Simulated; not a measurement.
**CH3 (doublet): PBE, BLYP, r2SCAN, B97M-V, PBE0, B3LYP, wB97M-V, B2PLYP over vertical spin and charge gaps, def2-QZVPP**

How well do these functionals follow the top wave-function level for CH3 (doublet) over vertical spin and charge gaps?

The runs use an electronic-structure code, Gaussian basis; def2-QZVPP, all electrons in the functionals, frozen cores in the correlation of double hybrids and RPA.

The runs, in order: PBE, BLYP, r2SCAN, B97M-V, PBE0, B3LYP, wB97M-V, B2PLYP, at charge 0, doublet; charge 0, quartet; charge 1, singlet; charge 1, triplet.

2 further runs of the same task are left out: 2 set aside as unsound or not needed.

## (1) The system

The geometry is a PBE0/def2-TZVP stationary point (not a proven minimum).

4 atoms, charge 0, spin multiplicity 2.

Atoms are counted from 1 here; the program's logs count them from 0.

Bond lengths: C1–H2 1.080 Å, C1–H3 1.080 Å, C1–H4 1.080 Å. Angles: H2–C1–H3 120.0°, H2–C1–H4 120.0°, H3–C1–H4 120.0°.

No dispersion term is added; B97M-V, wB97M-V hold VV10 nonlocal correlation. B3LYP takes the VWN-RPA correlation.

The geometry shown and the zero of energy belong to the point charge 0, doublet. The yardstick, UCCSD(T), and other wave-function levels (R restricted, U unrestricted, valence and pair active spaces) come from earlier runs.

## (2) PBE, charge 0, doublet

The input, in.yaml:

```yaml
crystal:
  periodic: [false, false, false]
  atoms:
    - {symbol: C, position_ang: [0.000000, 0.000000, 0.000000]}
    - {symbol: H, position_ang: [1.079931, 0.014026, -0.000321]}
    - {symbol: H, position_ang: [-0.552113, 0.928231, -0.002734]}
    - {symbol: H, position_ang: [-0.527818, -0.942256, 0.003055]}
basis:
  gaussian: {orbitals: "def2-QZVPP.json"}
magnetization: {spin_polarized: true, initial_magnetization: 1}
hamiltonian: {xc: {name: PBE}}
output: {orbitals: {seedname: orbitals}}
```

Launch:

```sh
dft run in.yaml --threads 1 --pin off --events-out ev --progress --plain --max-ram 2393MiB
```

The log of the run, cut to the lines that bear on the results:

```text
Functional definition: PBE
  name "PBE"
  cite "Perdew, Burke & Ernzerhof, Phys. Rev. Lett. 77, 3865 (1996) doi:10.1103/PhysRevLett.77.3865"
  parent pbe
[...]
365 factors; their error is unknown
[...]
mean field -1082.79934413 eV, -39.7921419492 hartree, gradient 3.3e-6 eV, S^2 0.753743; 0 other end points of the search recorded, 0 dependent functions left out
reference -1082.79938049 eV, -39.7921432851 hartree; 5, 4 occupied and 142, 143 virtual orbitals, 365 factors
Total energy: -1082.79938049 eV, -39.7921432851 hartree
```

Wall time 1.6 s (1 thread of Arm Neoverse V2, shared host).

From the report: ⟨S²⟩ of the determinant 0.754 (pure doublet: 0.75).

## (3) PBE, charge 0, quartet

in.yaml, as its differences from that of step 2:

```diff
@@ -9,3 +9,3 @@
   gaussian: {orbitals: "def2-QZVPP.json"}
-magnetization: {spin_polarized: true, initial_magnetization: 1}
+magnetization: {spin_polarized: true, initial_magnetization: 3}
 hamiltonian: {xc: {name: PBE}}
```

The command is unchanged.

The log of the run, cut to the lines that bear on the results:

```text
Functional definition: PBE
  name "PBE"
  cite "Perdew, Burke & Ernzerhof, Phys. Rev. Lett. 77, 3865 (1996) doi:10.1103/PhysRevLett.77.3865"
  parent pbe
[...]
365 factors; their error is unknown
[...]
mean field -1072.25977986 eV, -39.4048201060 hartree, gradient 2.5e-6 eV, S^2 3.752944; 5 other end points of the search recorded, 0 dependent functions left out
reference -1072.25981349 eV, -39.4048213418 hartree; 6, 3 occupied and 141, 144 virtual orbitals, 365 factors
Total energy: -1072.25981349 eV, -39.4048213418 hartree
```

Wall time 7.5 s (1 thread of Arm Neoverse V2, shared host).

From the report: ⟨S²⟩ of the determinant 3.753 (pure quartet: 3.75).

From charge 0, doublet: +1016.9 kJ/mol.

## (4) PBE, charge 1, singlet

in.yaml, as its differences from that of step 3:

```diff
@@ -9,3 +9,3 @@
   gaussian: {orbitals: "def2-QZVPP.json"}
-magnetization: {spin_polarized: true, initial_magnetization: 3}
+total_charge: 1
 hamiltonian: {xc: {name: PBE}}
```

The command is unchanged.

The log of the run, cut to the lines that bear on the results:

```text
Functional definition: PBE
  name "PBE"
  cite "Perdew, Burke & Ernzerhof, Phys. Rev. Lett. 77, 3865 (1996) doi:10.1103/PhysRevLett.77.3865"
  parent pbe
[...]
365 factors; their error is unknown
[...]
mean field -1072.77907255 eV, -39.4239037604 hartree, gradient 7.3e-5 eV, S^2 0.000000; 0 other end points of the search recorded, 0 dependent functions left out
reference -1072.77909703 eV, -39.4239046601 hartree; 4, 4 occupied and 143, 143 virtual orbitals, 365 factors
Total energy: -1072.77909703 eV, -39.4239046601 hartree
```

It took 0.82 s on 1 thread of Arm Neoverse V2, shared host.

From charge 0, doublet: +966.8 kJ/mol.

## (5) PBE, charge 1, triplet

in.yaml, as its differences from that of step 4:

```diff
@@ -10,2 +10,3 @@
 total_charge: 1
+magnetization: {spin_polarized: true, initial_magnetization: 2}
 hamiltonian: {xc: {name: PBE}}
```

Same command.

The log of the run, cut to the lines that bear on the results:

```text
Functional definition: PBE
  name "PBE"
  cite "Perdew, Burke & Ernzerhof, Phys. Rev. Lett. 77, 3865 (1996) doi:10.1103/PhysRevLett.77.3865"
  parent pbe
[...]
365 factors; their error is unknown
[...]
mean field -1068.08023387 eV, -39.2512246240 hartree, gradient 2.8e-6 eV, S^2 2.003601; 5 other end points of the search recorded, 0 dependent functions left out
reference -1068.08026508 eV, -39.2512257708 hartree; 5, 3 occupied and 142, 144 virtual orbitals, 365 factors
Total energy: -1068.08026508 eV, -39.2512257708 hartree
```

Wall time 6 s (1 thread of Arm Neoverse V2, shared host).

From the report: ⟨S²⟩ of the determinant 2.004 (pure triplet: 2.00).

From charge 0, doublet: +1420.2 kJ/mol.

## (6) BLYP, charge 0, doublet

in.yaml, as its differences from that of step 5:

```diff
@@ -9,5 +9,3 @@
   gaussian: {orbitals: "def2-QZVPP.json"}
-total_charge: 1
-magnetization: {spin_polarized: true, initial_magnetization: 2}
-hamiltonian: {xc: {name: PBE}}
-output: {orbitals: {seedname: orbitals}}
+magnetization: {spin_polarized: true, initial_magnetization: 1}
+hamiltonian: {xc: {name: BLYP}}
```

Same command.

The log of the run, cut to the lines that bear on the results:

```text
Functional definition: BLYP
  name "BLYP"
  cite "Becke, Phys. Rev. A 38, 3098 (1988) doi:10.1103/PhysRevA.38.3098"
  cite "Lee, Yang & Parr, Phys. Rev. B 37, 785 (1988) doi:10.1103/PhysRevB.37.785"
[...]
365 factors; their error is unknown
[...]
mean field -1083.88961128 eV, -39.8322085278 hartree, gradient 5.0e-6 eV, S^2 0.753096; 0 other end points of the search recorded, 0 dependent functions left out
reference -1083.88987386 eV, -39.8322181775 hartree; 5, 4 occupied and 142, 143 virtual orbitals, 365 factors
Total energy: -1083.88987386 eV, -39.8322181775 hartree
```

Run time: 1.7 s. Hardware: 1 thread of Arm Neoverse V2, shared host.

From the report: ⟨S²⟩ of the determinant 0.753 (pure doublet: 0.75).

## (7) BLYP, charge 0, quartet

in.yaml, as its differences from that of step 6:

```diff
@@ -9,3 +9,3 @@
   gaussian: {orbitals: "def2-QZVPP.json"}
-magnetization: {spin_polarized: true, initial_magnetization: 1}
+magnetization: {spin_polarized: true, initial_magnetization: 3}
 hamiltonian: {xc: {name: BLYP}}
```

Launched as before.

The log of the run, cut to the lines that bear on the results:

```text
Functional definition: BLYP
  name "BLYP"
  cite "Becke, Phys. Rev. A 38, 3098 (1988) doi:10.1103/PhysRevA.38.3098"
  cite "Lee, Yang & Parr, Phys. Rev. B 37, 785 (1988) doi:10.1103/PhysRevB.37.785"
[...]
365 factors; their error is unknown
[...]
mean field -1073.28654070 eV, -39.4425528709 hartree, gradient 3.8e-6 eV, S^2 3.752406; 6 other end points of the search recorded, 0 dependent functions left out
reference -1073.28679296 eV, -39.4425621415 hartree; 6, 3 occupied and 141, 144 virtual orbitals, 365 factors
Total energy: -1073.28679296 eV, -39.4425621415 hartree
```

Run time: 8 s. Hardware: 1 thread of Arm Neoverse V2, shared host.

From the report: ⟨S²⟩ of the determinant 3.752 (pure quartet: 3.75).

From charge 0, doublet: +1023.0 kJ/mol.

## (8) BLYP, charge 1, singlet

in.yaml, as its differences from that of step 7:

```diff
@@ -9,3 +9,3 @@
   gaussian: {orbitals: "def2-QZVPP.json"}
-magnetization: {spin_polarized: true, initial_magnetization: 3}
+total_charge: 1
 hamiltonian: {xc: {name: BLYP}}
```

Launched as before.

The log of the run, cut to the lines that bear on the results:

```text
Functional definition: BLYP
  name "BLYP"
  cite "Becke, Phys. Rev. A 38, 3098 (1988) doi:10.1103/PhysRevA.38.3098"
  cite "Lee, Yang & Parr, Phys. Rev. B 37, 785 (1988) doi:10.1103/PhysRevB.37.785"
[...]
365 factors; their error is unknown
[...]
mean field -1074.08135329 eV, -39.4717616950 hartree, gradient 3.9e-5 eV, S^2 0.000000; 0 other end points of the search recorded, 0 dependent functions left out
reference -1074.08155006 eV, -39.4717689262 hartree; 4, 4 occupied and 143, 143 virtual orbitals, 365 factors
Total energy: -1074.08155006 eV, -39.4717689262 hartree
```

Run time: 0.97 s. Hardware: 1 thread of Arm Neoverse V2, shared host.

From charge 0, doublet: +946.4 kJ/mol.

## (9) BLYP, charge 1, triplet

in.yaml, as its differences from that of step 8:

```diff
@@ -10,2 +10,3 @@
 total_charge: 1
+magnetization: {spin_polarized: true, initial_magnetization: 2}
 hamiltonian: {xc: {name: BLYP}}
```

Same command.

The log of the run, cut to the lines that bear on the results:

```text
Functional definition: BLYP
  name "BLYP"
  cite "Becke, Phys. Rev. A 38, 3098 (1988) doi:10.1103/PhysRevA.38.3098"
  cite "Lee, Yang & Parr, Phys. Rev. B 37, 785 (1988) doi:10.1103/PhysRevB.37.785"
[...]
365 factors; their error is unknown
[...]
mean field -1069.19854520 eV, -39.2923218074 hartree, gradient 1.5e-6 eV, S^2 2.002979; 6 other end points of the search recorded, 0 dependent functions left out
reference -1069.19876096 eV, -39.2923297362 hartree; 5, 3 occupied and 142, 144 virtual orbitals, 365 factors
Total energy: -1069.19876096 eV, -39.2923297362 hartree
```

It took 6.5 s on 1 thread of Arm Neoverse V2, shared host.

From the report: ⟨S²⟩ of the determinant 2.003 (pure triplet: 2.00).

From charge 0, doublet: +1417.5 kJ/mol.

## (10) r2SCAN, charge 0, doublet

in.yaml, as its differences from that of step 9:

```diff
@@ -9,4 +9,3 @@
   gaussian: {orbitals: "def2-QZVPP.json"}
-total_charge: 1
-magnetization: {spin_polarized: true, initial_magnetization: 2}
-hamiltonian: {xc: {name: BLYP}}
+magnetization: {spin_polarized: true, initial_magnetization: 1}
+hamiltonian: {xc: {name: r2SCAN}}
```

Launched as before.

The log of the run, cut to the lines that bear on the results:

```text
Functional definition: r2SCAN
  name "r2SCAN"
  cite "Furness, Kaplan, Ning, Perdew & Sun, J. Phys. Chem. Lett. 11, 8208 (2020) doi:10.1021/acs.jpclett.0c02405"
  cite "Furness, Kaplan, Ning, Perdew & Sun, J. Phys. Chem. Lett. 11, 9248 (2020) doi:10.1021/acs.jpclett.0c03077"
  parent r2scan
[...]
365 factors; their error is unknown
[...]
mean field -1083.87483125 eV, -39.8316653715 hartree, gradient 5.2e-5 eV, S^2 0.756638; 0 other end points of the search recorded, 0 dependent functions left out
reference -1083.87484425 eV, -39.8316658493 hartree; 5, 4 occupied and 142, 143 virtual orbitals, 365 factors
Total energy: -1083.87484425 eV, -39.8316658493 hartree
```

Wall time 3 s (1 thread of Arm Neoverse V2, shared host).

From the report: ⟨S²⟩ of the determinant 0.757 (pure doublet: 0.75).

## (11) r2SCAN, charge 0, quartet

in.yaml, as its differences from that of step 10:

```diff
@@ -9,3 +9,3 @@
   gaussian: {orbitals: "def2-QZVPP.json"}
-magnetization: {spin_polarized: true, initial_magnetization: 1}
+magnetization: {spin_polarized: true, initial_magnetization: 3}
 hamiltonian: {xc: {name: r2SCAN}}
```

The command is unchanged.

The log of the run, cut to the lines that bear on the results:

```text
Functional definition: r2SCAN
  name "r2SCAN"
  cite "Furness, Kaplan, Ning, Perdew & Sun, J. Phys. Chem. Lett. 11, 8208 (2020) doi:10.1021/acs.jpclett.0c02405"
  cite "Furness, Kaplan, Ning, Perdew & Sun, J. Phys. Chem. Lett. 11, 9248 (2020) doi:10.1021/acs.jpclett.0c03077"
  parent r2scan
[...]
365 factors; their error is unknown
[...]
mean field -1073.15640049 eV, -39.4377703063 hartree, gradient 9.0e-6 eV, S^2 3.756249; 5 other end points of the search recorded, 0 dependent functions left out
reference -1073.15641221 eV, -39.4377707371 hartree; 6, 3 occupied and 141, 144 virtual orbitals, 365 factors
Total energy: -1073.15641221 eV, -39.4377707371 hartree
```

It took 18 s on 1 thread of Arm Neoverse V2, shared host.

From the report: ⟨S²⟩ of the determinant 3.756 (pure quartet: 3.75).

From charge 0, doublet: +1034.2 kJ/mol.

## (12) r2SCAN, charge 1, singlet

in.yaml, as its differences from that of step 11:

```diff
@@ -9,3 +9,3 @@
   gaussian: {orbitals: "def2-QZVPP.json"}
-magnetization: {spin_polarized: true, initial_magnetization: 3}
+total_charge: 1
 hamiltonian: {xc: {name: r2SCAN}}
```

Launched as before.

The log of the run, cut to the lines that bear on the results:

```text
Functional definition: r2SCAN
  name "r2SCAN"
  cite "Furness, Kaplan, Ning, Perdew & Sun, J. Phys. Chem. Lett. 11, 8208 (2020) doi:10.1021/acs.jpclett.0c02405"
  cite "Furness, Kaplan, Ning, Perdew & Sun, J. Phys. Chem. Lett. 11, 9248 (2020) doi:10.1021/acs.jpclett.0c03077"
  parent r2scan
[...]
365 factors; their error is unknown
[...]
mean field -1073.75286522 eV, -39.4596899812 hartree, gradient 4.2e-5 eV, S^2 0.000000; 0 other end points of the search recorded, 0 dependent functions left out
reference -1073.75287181 eV, -39.4596902232 hartree; 4, 4 occupied and 143, 143 virtual orbitals, 365 factors
Total energy: -1073.75287181 eV, -39.4596902232 hartree
```

Wall time 1.7 s (1 thread of Arm Neoverse V2, shared host).

From charge 0, doublet: +976.6 kJ/mol.

## (13) r2SCAN, charge 1, triplet

in.yaml, as its differences from that of step 12:

```diff
@@ -10,2 +10,3 @@
 total_charge: 1
+magnetization: {spin_polarized: true, initial_magnetization: 2}
 hamiltonian: {xc: {name: r2SCAN}}
```

Same command.

The log of the run, cut to the lines that bear on the results:

```text
Functional definition: r2SCAN
  name "r2SCAN"
  cite "Furness, Kaplan, Ning, Perdew & Sun, J. Phys. Chem. Lett. 11, 8208 (2020) doi:10.1021/acs.jpclett.0c02405"
  cite "Furness, Kaplan, Ning, Perdew & Sun, J. Phys. Chem. Lett. 11, 9248 (2020) doi:10.1021/acs.jpclett.0c03077"
  parent r2scan
[...]
365 factors; their error is unknown
[...]
mean field -1069.09634232 eV, -39.2885659206 hartree, gradient 2.1e-5 eV, S^2 2.006988; 6 other end points of the search recorded, 0 dependent functions left out
reference -1069.09635192 eV, -39.2885662734 hartree; 5, 3 occupied and 142, 144 virtual orbitals, 365 factors
Total energy: -1069.09635192 eV, -39.2885662734 hartree
```

It took 16 s on 1 thread of Arm Neoverse V2, shared host.

From the report: ⟨S²⟩ of the determinant 2.007 (pure triplet: 2.00).

From charge 0, doublet: +1425.9 kJ/mol.

[end of part 1 of 3]
